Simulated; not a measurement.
According to PBE (plane waves, PAW), AlCo in the CsCl type structure (Pm-3m) relaxes to a = 2.852 Å. Against the elements it lies at -0.59 eV/atom, with no fitted shifts.

Electronic character: metallic (no gap). The magnetic state found is non-magnetic (starting moments vanished).

An equation-of-state fit gives a bulk modulus of 179 GPa.

Measured, for comparison: a (Å) 2.861 [room temperature; as given in arXiv:1910.09660] against 2.852; B₀ (GPa) 162 [room temperature; as given in arXiv:1910.09660] against 179; ΔH_f (eV/atom) -0.54 [room temperature; 298 K; as given in Amanda Wang, Ryan Kingsbury, Matthew McDermott et al., Scientific Reports (2021), doi:10.1038/s41598-021-94550-5] against -0.59. The calculation is for a static lattice.

The PBE relaxation kept the symmetry of its start. The workflow began spin-polarised and lost its moments. The references are the lowest solids computed at this level, not always the standard phases.

Potentials: the later of the program's two PAW sets.
